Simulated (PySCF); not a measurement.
# OH (SMILES [OH]) at UB3LYP/aug-cc-pVTZ

What is the vertical electron affinity of OH at UB3LYP/aug-cc-pVTZ? The job is set up through a Python script.

The results are computed with PySCF 2.14.0.

2 further runs of the same task are left out: 2 set aside as unsound or not needed.

**1. Starting point**

OH has 2 atoms, charge 0, and is taken as a doublet. As SMILES, `[OH]`. The shape is that of a PBE0-D4/def2-TZVP optimisation.

Bond lengths: O1–H2 0.973 Å.

**2. A single-point energy at UB3LYP/aug-cc-pVTZ**

Input file input.py:

```python
from pyscf import gto, dft

mol = gto.M(
    atom=[
    ('O', (0.415880, -0.133150, 0.214550)),
    ('H', (-0.415880, 0.133150, -0.214550)),
],
    basis='aug-cc-pvtz',
    spin=1,
    verbose=3,
    max_memory=1860,
)

mf = dft.UKS(mol)
mf.xc = 'b3lyp'
mf.conv_tol = 1e-10
mf.grids.level = 5
mf.kernel()
if not mf.converged:
    mf = mf.newton().run(mf.mo_coeff, mf.mo_occ)

e_tot = mf.e_tot
print('Final energy', e_tot)
```

Started as:

```
$ OMP_NUM_THREADS=1 python input.py
```

Standard output:

```text
WARN: HOMO -0.391426253812046 >= LUMO -0.391426253812047

converged SCF energy = -75.7685943862519  <S^2> = 0.75264745  2S+1 = 2.0026457
Final energy -75.76859438625186
```

Run time: 4.5 s. Hardware: 1 thread of Arm Neoverse V2, shared host; peak memory 0.32 GiB.

**3. The singlet anion**

Input file job.py:

```python
from pyscf import gto, dft

mol = gto.M(
    atom=[
    ('O', (0.415880, -0.133150, 0.214550)),
    ('H', (-0.415880, 0.133150, -0.214550)),
],
    verbose=4,
    max_memory=1860,
    basis='aug-cc-pvtz',
    charge=-1,
    spin=0,
)

mf = dft.RKS(mol)
mf.xc = 'b3lyp'
mf.grids.level = 5
mf.conv_tol = 1e-10
mf.kernel()
if not mf.converged:
    mf = mf.newton().run(mf.mo_coeff, mf.mo_occ)

e_final = mf.e_tot
print(f'total energy: {e_final:.8f} hartree')
```

Started as:

```
$ OMP_NUM_THREADS=1 python job.py
```

Standard output:

```text
PySCF version 2.14.0

[INPUT] num. atoms = 2
[INPUT] num. electrons = 10
[INPUT] charge = -1
[INPUT] spin (= nelec alpha-beta = 2S) = 0
[INPUT] symmetry False subgroup None
[INPUT] Mole.unit = angstrom
[INPUT] Symbol           X                Y                Z      unit          X                Y                Z       unit  Magmom
[INPUT]  1 O      0.415880000000  -0.133150000000   0.214550000000 AA    0.785899300684  -0.251617033486   0.405440740025 Bohr   0.0
[INPUT]  2 H     -0.415880000000   0.133150000000  -0.214550000000 AA   -0.785899300684   0.251617033486  -0.405440740025 Bohr   0.0

nuclear repulsion = 4.35057424174363
number of shells = 22
number of NR pGTOs = 83
number of NR cGTOs = 69
basis = aug-cc-pvtz
ecp = {}

******** <class 'pyscf.dft.rks.RKS'> ********
method = RKS
initial guess = minao
damping factor = 0
level_shift factor = 0
DIIS = <class 'pyscf.scf.diis.CDIIS'>
diis_start_cycle = 1
diis_space = 8
diis_damp = 0
SCF conv_tol = 1e-10
SCF conv_tol_grad = None
SCF max_cycles = 50
direct_scf = True
direct_scf_tol = 1e-13
XC library pyscf.dft.libxc version 7.0.0
    S. Lehtola, C. Steigemann, M. J.T. Oliveira, and M. A.L. Marques.,  SoftwareX 7, 1–5 (2018)
XC functionals = b3lyp
    P. J. Stephens, F. J. Devlin, C. F. Chabalowski, and M. J. Frisch.,  J. Phys. Chem. 98, 11623 (1994)
radial grids:
    Treutler-Ahlrichs [JCP 102, 346 (1995); DOI:10.1063/1.469408] (M4) radial grids

becke partition: Becke, JCP 88, 2547 (1988); DOI:10.1063/1.454033
pruning grids: <function nwchem_prune>
grids dens level: 5
symmetrized grids: False
atomic radii adjust function: <function treutler_atomic_radii_adjust>
small_rho_cutoff = 0
Set gradient conv threshold to 1e-05
Initial guess from minao.
tot grids = 66520
init E= -75.6479834868952
  HOMO = -0.391426253812046  LUMO = -0.023514001695867  gap/eV = 10.01140
cycle= 1 E= -75.5860573515452  delta_E= 0.0619  |g|= 1.08  |ddm|= 0.699

WARN: HOMO 0.258581517738633 == LUMO 0.25858151783537

cycle= 2 E= -71.8621708272438  delta_E= 3.72  |g|= 3.07  |ddm|= 46.3
  HOMO = -0.082199935602085  LUMO = 0.119209750645741  gap/eV = 5.48064
cycle= 3 E= -75.7971840350848  delta_E= -3.94  |g|= 0.364  |ddm|= 46.3
  HOMO = 0.0433054588146601  LUMO = 0.142363092566528  gap/eV = 2.69550
cycle= 4 E= -75.8355394374092  delta_E= -0.0384  |g|= 0.0576  |ddm|= 0.31
  HOMO = 0.0398706330617104  LUMO = 0.141496375823925  gap/eV = 2.76538
cycle= 5 E= -75.8361538765764  delta_E= -0.000614  |g|= 0.0178  |ddm|= 0.0412
  HOMO = 0.0377121872819664  LUMO = 0.141417336531909  gap/eV = 2.82196
cycle= 6 E= -75.8362132483088  delta_E= -5.94e-05  |g|= 0.00613  |ddm|= 0.00859
  HOMO = 0.0368229586054055  LUMO = 0.141214673940629  gap/eV = 2.84064
cycle= 7 E= -75.8362195116563  delta_E= -6.26e-06  |g|= 0.00253  |ddm|= 0.00184
  HOMO = 0.0363849322818368  LUMO = 0.141139828132159  gap/eV = 2.85053
cycle= 8 E= -75.8362207757303  delta_E= -1.26e-06  |g|= 0.000127  |ddm|= 0.00114
  HOMO = 0.0363556354279692  LUMO = 0.141133964222927  gap/eV = 2.85116
cycle= 9 E= -75.8362207787065  delta_E= -2.98e-09  |g|= 2.41e-05  |ddm|= 8.04e-05
  HOMO = 0.0363592657920617  LUMO = 0.141134715637218  gap/eV = 2.85109
cycle= 10 E= -75.836220778827  delta_E= -1.2e-10  |g|= 2.36e-06  |ddm|= 1.29e-05
  HOMO = 0.0363595652291204  LUMO = 0.141134748162512  gap/eV = 2.85108
cycle= 11 E= -75.8362207788288  delta_E= -1.85e-12  |g|= 1.1e-07  |ddm|= 1.64e-06
  HOMO = 0.0363595093412244  LUMO = 0.141134741233822  gap/eV = 2.85108
Extra cycle  E= -75.8362207788287  delta_E= 1.56e-13  |g|= 2.71e-07  |ddm|= 1.62e-07
converged SCF energy = -75.8362207788287
total energy: -75.83622078 hartree
```

Run time: 3.3 s. Hardware: 1 thread of Arm Neoverse V2, shared host; peak memory 0.31 GiB.

**4. Outcome**

At UB3LYP/aug-cc-pVTZ:

```
                                                            quantity         value
                                            doublet OH: total energy  -75.76859 Eh
                                           doublet OH: dipole moment        1.65 D
                      doublet OH: HOMO energy (highest over α and β)      -9.01 eV
                       doublet OH: LUMO energy (lowest over α and β)      -5.04 eV
                                                    doublet OH: ⟨S²⟩         0.753
                                         singlet anion: total energy  -75.83622 Eh
                                          singlet anion: HOMO energy       0.99 eV
                                          singlet anion: LUMO energy       3.84 eV
singlet anion: HOMO–LUMO gap (to an unbound level, set by the basis)       2.85 eV
                   vertical electron affinity (to the singlet anion)      1.840 eV
```

In words: At fixed nuclei the extra electron is bound by 1.84 eV (42 kcal/mol). The HOMO (singlet anion) lies at positive energy, 0.99 eV; only total energies tell whether the electron is bound.
